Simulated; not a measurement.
According to DFT-LDA with PAW potentials, Sc in the hcp (Mg type) structure (P6_3/mmc) relaxes to a = 3.230 Å, c = 4.985 Å. Sc has 12 nearest neighbours from 3.11 Å (anticuboctahedral).

Electronic character: metallic (no gap).

Measured, for comparison: V (Å³/atom) 24.77 [static lattice; 0 K; as given in K. Lejaeghere, V. Van Speybroeck, G. Van Oost et al., Critical reviews in solid state and materials sciences (2013), arXiv:1204.2733] against 22.51. The calculation is for a static lattice.

The LDA relaxation kept the symmetry of its start. The run is not spin-polarised. Axis ratios of metals converge slowly with the k-mesh, so a and c are less sure than the volume.

Potentials: the earlier of the program's two PAW sets. The files were generated under PBE; for other functionals the program regenerates the frozen cores, and for LDA and PBEsol the local potential too.
